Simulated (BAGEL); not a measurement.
# A workflow on H2S (hydrogen sulfide)

Wanted: the energy (HF/cc-pVDZ), then a single-point energy (NEVPT2(2,2)/cc-pVDZ), then the energy (CASPT2(2,2)/cc-pVDZ) of H2S (hydrogen sulfide). 

Program for the calculation: BAGEL 1.2.2.

1 further run of the same task is left out (set aside as unsound or not needed).

**What is known from experiment.**

For the gas, Raman spectroscopy puts the symmetric stretch ν₁ at 2602 cm⁻¹ at room temperature, in a natural fluid inclusion that also holds CH₄, CO₂ and N₂ [3]. Infrared absorption of H₂S diluted in SF₆ has its characteristic peak at 2625 cm⁻¹ [2]. The first is assigned to ν₁ but lies roughly 10 cm⁻¹ below the value of the isolated molecule, as expected for a dense gas mixture. The second is a maximum within the rotational structure, not a band origin, and does not separate the symmetric from the antisymmetric stretch.

In ice at 10 K, H₂S formed from SO₂ and H atoms absorbs at 2559 cm⁻¹ [1]. A small band at 1860 cm⁻¹ in the deuterium experiment is assigned to the D–S stretch of solid D₂S [1]. Both belong to molecules with neighbours, which lower the stretching frequency, so the gas values suit a free-molecule calculation better. Harmonic S–H frequencies should be expected roughly 4% above the measured fundamentals.

Photofragment excitation of jet-cooled H₂S in argon gives a single rovibronic line, 0₀₀–1₁₀ (upper–lower), at 71877.7 cm⁻¹, and a feature dominated by 1₁₀–0₀₀ at 71916.5 cm⁻¹ [4]. The rotationless band origin lies between them. These lines test energy differences between specific levels, not a vertical excitation energy.

Sources

[1] "Chemical pathways of SO2 with hydrogen atoms on interstellar ice analogues" (2024, arXiv:2411.09129)
[2] "Electrochemical and Infrared Absorption Spectroscopy Detection of SF6 Decomposition Products" (2017, doi:10.3390/s17112627)
[3] "Phase transitions in natural C-O-H-N-S fluid inclusions - implications for gas mixtures and the behavior of solid H2S at low temperatures" (2021, doi:10.1038/s41467-021-27269-6)
[4] "Rotational and nuclear-spin level dependent photodissociation dynamics of H2S" (2021, doi:10.1038/s41467-021-24782-6)

This is context; the session makes no direct comparison.

### Step 1. Starting point

The species is H2S (3 atoms), meant as a singlet with charge 0. SMILES: `S`. The S1–H2 distance was set to 2.146 Å, away from the relaxed value. At this shape a bond of the SMILES string is far longer than usual.

Bond lengths: S1–H3 1.341 Å. A long bond or contact: S1–H2 2.146 Å.

### Step 2. The energy at HF/cc-pVDZ (density fitting with svp-jkfit) (run 1)

Contents of input.json:

```json
{ "bagel" : [

{
  "title" : "molecule",
  "basis" : "cc-pvdz.json",
  "df_basis" : "svp-jkfit",
  "angstrom" : "true",
  "geometry" : [
    { "atom" : "S", "xyz" : [       0.734061,      -1.047583,       0.292800 ] },
    { "atom" : "H", "xyz" : [       0.097900,       0.997700,       0.162400 ] },
    { "atom" : "H", "xyz" : [      -0.354839,      -1.484083,      -0.357400 ] }
  ]
},

{
  "title" : "hf"
},

{
  "title" : "print",
  "file" : "orbitals.molden",
  "orbitals" : "true"
}

]}
```

The basis set cc-pVDZ is read from a file made from the Basis Set Exchange's data (not shown).

On the command line:

```bash
$ BAGEL_NUM_THREADS=1 BAGEL input.json > input.out
```

The log of the run:

```text
* using 1 threads per process

  ===============================================================
  ===============================================================

  *** Geometry ***

  { "atom" : "S", "xyz" : [      1.387174,     -1.979645,      0.553312 ] },
  { "atom" : "H", "xyz" : [      0.185004,      1.885380,      0.306892 ] },
  { "atom" : "H", "xyz" : [     -0.670549,     -2.804510,     -0.675388 ] },

  Number of auxiliary basis functions:      164

  Since a DF basis is specified, we compute 2- and 3-index integrals:
    o Being stored without compression. Storage requirement is 0.001 GB

  Number of basis functions:       28
  Number of electrons      :       18

    * METHOD: MOLECULE                             0.02

  *** RHF ***

  === Nuclear Repulsion ===
    10.4636019668

      * DIIS with orbital gradients will be used.

  === RHF iteration (cc-pvdz.json) ===
      0       -398.54145925          0.01528726           0.00
      1       -398.57146611          0.00634003           0.00
      2       -398.57646527          0.00195671           0.00
      3       -398.57706773          0.00022003           0.00
      4       -398.57707626          0.00006717           0.00
      5       -398.57707736          0.00002118           0.00
      6       -398.57707748          0.00000601           0.00
      7       -398.57707749          0.00000115           0.00
      8       -398.57707749          0.00000037           0.00
      9       -398.57707749          0.00000009           0.00
     10       -398.57707749          0.00000002           0.00
     11       -398.57707749          0.00000000           0.00
    * SCF iteration converged.

    * Permanent dipole moment:
           (    0.390848,    -0.051933,     0.210758) a.u.

    * METHOD: HF                                   0.05

    * METHOD: PRINT                                0.00

  ===============================================================
```

Wall time 0.2 s (1 thread of Arm Neoverse V1, shared host).

### Step 3. The energy at NEVPT2(2,2)/cc-pVDZ (density fitting with svp-jkfit) (run 2)

Contents of input.json:

```json
{ "bagel": [

{
  "title": "molecule",
  "basis": "cc-pvdz.json",
  "df_basis": "svp-jkfit",
  "angstrom": true,
  "geometry": [
    { "atom": "S", "xyz": [    0.734061,   -1.047583,    0.292800 ] },
    { "atom": "H", "xyz": [    0.097900,    0.997700,    0.162400 ] },
    { "atom": "H", "xyz": [   -0.354839,   -1.484083,   -0.357400 ] }
  ]
},
{
  "title": "hf"
},
{
  "title": "nevpt2",
  "nstate": 1,
  "nact": 2,
  "nclosed": 8,
  "active": [8, 10],
  "maxiter": 200,
  "natocc": true,
  "ncore": 5
},
{
  "title": "print",
  "file": "orbitals.molden",
  "orbitals": true
}

]}
```

The basis set cc-pVDZ is read from a file made from the Basis Set Exchange's data (not shown).

On the command line:

```bash
$ BAGEL_NUM_THREADS=1 BAGEL input.json > input.out
```

The log of the run:

```text
* using 1 threads per process

  ===============================================================
  ===============================================================

  *** Geometry ***

  { "atom" : "S", "xyz" : [      1.387174,     -1.979645,      0.553312 ] },
  { "atom" : "H", "xyz" : [      0.185004,      1.885380,      0.306892 ] },
  { "atom" : "H", "xyz" : [     -0.670549,     -2.804510,     -0.675388 ] },

  Number of auxiliary basis functions:      164

  Since a DF basis is specified, we compute 2- and 3-index integrals:
    o Being stored without compression. Storage requirement is 0.001 GB

  Number of basis functions:       28
  Number of electrons      :       18

    * METHOD: MOLECULE                             0.02

  *** RHF ***

  === Nuclear Repulsion ===
    10.4636019668

      * DIIS with orbital gradients will be used.

  === RHF iteration (cc-pvdz.json) ===
      0       -398.54145925          0.01528726           0.00
      1       -398.57146611          0.00634003           0.00
      2       -398.57646527          0.00195671           0.00
      3       -398.57706773          0.00022003           0.00
      4       -398.57707626          0.00006717           0.00
      5       -398.57707736          0.00002118           0.00
      6       -398.57707748          0.00000601           0.00
      7       -398.57707749          0.00000115           0.00
      8       -398.57707749          0.00000037           0.00
      9       -398.57707749          0.00000009           0.00
     10       -398.57707749          0.00000002           0.00
     11       -398.57707749          0.00000000           0.00
    * SCF iteration converged.

    * Permanent dipole moment:
           (    0.390848,    -0.051933,     0.210758) a.u.

    * METHOD: HF                                   0.05

    * freezing 5 orbitals
  ---------------------------
      CASSCF calculation
  ---------------------------

    ==== Active orbitals : =====
         Orbital 8
         Orbital 10
    ============================

    * nstate   :      1
    * nclosed  :      8
    * nact     :      2
    * nvirt    :     18
  === CASSCF iteration (cc-pvdz.json) ===

    * Using the second-order algorithm

      0  0      -398.61366570     9.45e-03      0.00

      1  0      -398.62841068     1.58e-03      0.01

      2  0      -398.62864690     2.58e-04      0.01

      3  0      -398.62865084     5.18e-05      0.01

      4  0      -398.62865097     1.04e-05      0.01

      5  0      -398.62865098     2.11e-06      0.01

      6  0      -398.62865098     4.26e-07      0.01

      7  0      -398.62865098     8.58e-08      0.01

      8  0      -398.62865098     1.73e-08      0.01

      9  0      -398.62865098     3.48e-09      0.01

    * Second-order optimization converged. *

     guess   0:   closed 1.                   open ..

  === FCI iteration ===

      0  0      -398.57366392     7.89e-02      0.00
      1  0      -398.62791621     8.52e-03      0.00
      2  0 *    -398.62865098     5.73e-16      0.00

     * ci vector, state   0, <S^2> = 0.0000
       2.     0.9441378439
       .2    -0.3295508028

  === DF-NEVPT2 calculation ===

    * 3-index integral transformation done
    * assembly done

      NEVPT2 correlation energy:   -0.1222083626      0.00

          (+0)     -0.0758745737
          (+0)'    -0.0115345368
          (+1)     -0.0081590676
          (+1)'    -0.0000000000
          (+2)     -0.0004859534
          (-1)     -0.0236542440
          (-1)'     0.0000000000
          (-2)     -0.0024999871

      NEVPT2 total energy:       -398.7508593400

    * METHOD: NEVPT2                               0.13

    * METHOD: PRINT                                0.00

  ===============================================================
```

Run time: 0.34 s. Hardware: 1 thread of Arm Neoverse V1, shared host.

### Step 4. The energy at CASPT2(2,2)/cc-pVDZ (density fitting with svp-jkfit) (run 3)

Contents of input.json:

```json
{ "bagel" : [

{
  "title" : "molecule",
  "basis" : "cc-pvdz.json",
  "df_basis" : "svp-jkfit",
  "angstrom" : true,
  "geometry" : [
    { "atom" : "S", "xyz" : [    0.734061,   -1.047583,    0.292800 ] },
    { "atom" : "H", "xyz" : [    0.097900,    0.997700,    0.162400 ] },
    { "atom" : "H", "xyz" : [   -0.354839,   -1.484083,   -0.357400 ] }
  ]
},
{ "title" : "hf" },
{ "title" : "casscf", "nstate" : 1, "nact" : 2, "nclosed" : 8, "active" : [8, 10], "maxiter" : 200, "natocc" : true },
{ "title" : "print", "file" : "orbitals.molden", "orbitals" : true },
{ "title" : "smith", "method" : "caspt2", "ms" : true, "xms" : true, "sssr" : true, "shift" : 0.2, "shift_imag" : true, "ncore" : 5 }

]}
```

The basis set cc-pVDZ is read from a file made from the Basis Set Exchange's data (not shown).

On the command line:

```bash
$ BAGEL_NUM_THREADS=1 BAGEL input.json > input.out
```

The log of the run:

```text
* using 1 threads per process

  ===============================================================
  ===============================================================

  *** Geometry ***

  { "atom" : "S", "xyz" : [      1.387174,     -1.979645,      0.553312 ] },
  { "atom" : "H", "xyz" : [      0.185004,      1.885380,      0.306892 ] },
  { "atom" : "H", "xyz" : [     -0.670549,     -2.804510,     -0.675388 ] },

  Number of auxiliary basis functions:      164

  Since a DF basis is specified, we compute 2- and 3-index integrals:
    o Being stored without compression. Storage requirement is 0.001 GB

  Number of basis functions:       28
  Number of electrons      :       18

    * METHOD: MOLECULE                             0.02

  *** RHF ***

  === Nuclear Repulsion ===
    10.4636019668

      * DIIS with orbital gradients will be used.

  === RHF iteration (cc-pvdz.json) ===
      0       -398.54145925          0.01528726           0.00
      1       -398.57146611          0.00634003           0.00
      2       -398.57646527          0.00195671           0.00
      3       -398.57706773          0.00022003           0.00
      4       -398.57707626          0.00006717           0.00
      5       -398.57707736          0.00002118           0.00
      6       -398.57707748          0.00000601           0.00
      7       -398.57707749          0.00000115           0.00
      8       -398.57707749          0.00000037           0.00
      9       -398.57707749          0.00000009           0.00
     10       -398.57707749          0.00000002           0.00
     11       -398.57707749          0.00000000           0.00
    * SCF iteration converged.

    * Permanent dipole moment:
           (    0.390848,    -0.051933,     0.210758) a.u.

    * METHOD: HF                                   0.05

  ---------------------------
      CASSCF calculation
  ---------------------------

    ==== Active orbitals : =====
         Orbital 8
         Orbital 10
    ============================

    * nstate   :      1
    * nclosed  :      8
    * nact     :      2
    * nvirt    :     18
  === CASSCF iteration (cc-pvdz.json) ===

    * Using the second-order algorithm

      0  0      -398.61366570     9.45e-03      0.00

      1  0      -398.62841068     1.58e-03      0.01

      2  0      -398.62864690     2.58e-04      0.01

      3  0      -398.62865084     5.18e-05      0.01

      4  0      -398.62865097     1.04e-05      0.01

      5  0      -398.62865098     2.11e-06      0.01

      6  0      -398.62865098     4.26e-07      0.01

      7  0      -398.62865098     8.58e-08      0.01

      8  0      -398.62865098     1.73e-08      0.01

      9  0      -398.62865098     3.48e-09      0.01

    * Second-order optimization converged. *

     guess   0:   closed 1.                   open ..

  === FCI iteration ===

      0  0      -398.57366392     7.89e-02      0.00
      1  0      -398.62791621     8.52e-03      0.00
      2  0 *    -398.62865098     5.73e-16      0.00

     * ci vector, state   0, <S^2> = 0.0000
       2.     0.9441378439
       .2    -0.3295508028

    * METHOD: CASSCF                               0.12

    * METHOD: PRINT                                0.00

  === SMITH program ===

    * freezing 5 orbitals

    * Approximate memory requirement for SMITH calulation per MPI process:
      o Storage requirement for T-amplitude, lambda, and residual is 0.00 GB
      o Storage requirement for MO integrals is 0.00 GB
    * Calculating and saving rdm4f

    * Zeroth order energy : state  0       -0.6835368477

    * CASPT2 iteration is performed using orthogonal basis

      -------------------------------------------  CASPT2 iteration  ---------------------------------------------------
       #      aibj      arbs      arbi      airj      risj      airs      arst      rist         Etot      error   time
      ------------------------------------------------------------------------------------------------------------------

       0  -0.07539  -0.00309  -0.02471  -0.00857  -0.00069  -0.01086  -0.00000   0.00000   -0.1233116  0.0016684   0.01
       1  -0.07541  -0.00310  -0.02472  -0.00860  -0.00071  -0.01094  -0.00000  -0.00000   -0.1234749  0.0001960   0.01
       2  -0.07540  -0.00310  -0.02472  -0.00860  -0.00071  -0.01094  -0.00000  -0.00000   -0.1234775  0.0000289   0.01
       3  -0.07541  -0.00310  -0.02472  -0.00860  -0.00071  -0.01094  -0.00000  -0.00000   -0.1234776  0.0000039   0.01
       4  -0.07541  -0.00310  -0.02472  -0.00860  -0.00071  -0.01094   0.00000   0.00000   -0.1234776  0.0000004   0.01

      ------------------------------------------------------------------------------------------------------------------

    * CASPT2 energy : state  0     -398.7531034660
        w/o shift correction       -398.7521285440
        reference weight              0.9498559211

    * METHOD: SMITH                                0.04

  ===============================================================
```

Run time: 0.36 s. Hardware: 1 thread of Arm Neoverse V1, shared host.

### Step 5. Results

```
                                quantity          value
         run 1, HF/cc-pVDZ: total energy  -398.57708 Eh
        run 1, HF/cc-pVDZ: dipole moment         1.14 D
          run 1, HF/cc-pVDZ: HOMO energy      -10.54 eV
          run 1, HF/cc-pVDZ: LUMO energy       -0.07 eV
        run 1, HF/cc-pVDZ: HOMO–LUMO gap       10.47 eV
run 2, NEVPT2(2,2)/cc-pVDZ: total energy  -398.75086 Eh
run 3, CASPT2(2,2)/cc-pVDZ: total energy  -398.75310 Eh
```

**Reading.** One bond (run 1, HF/cc-pVDZ) is far stretched, which a spin-restricted single reference describes badly; a broken-symmetry solution may lie lower.
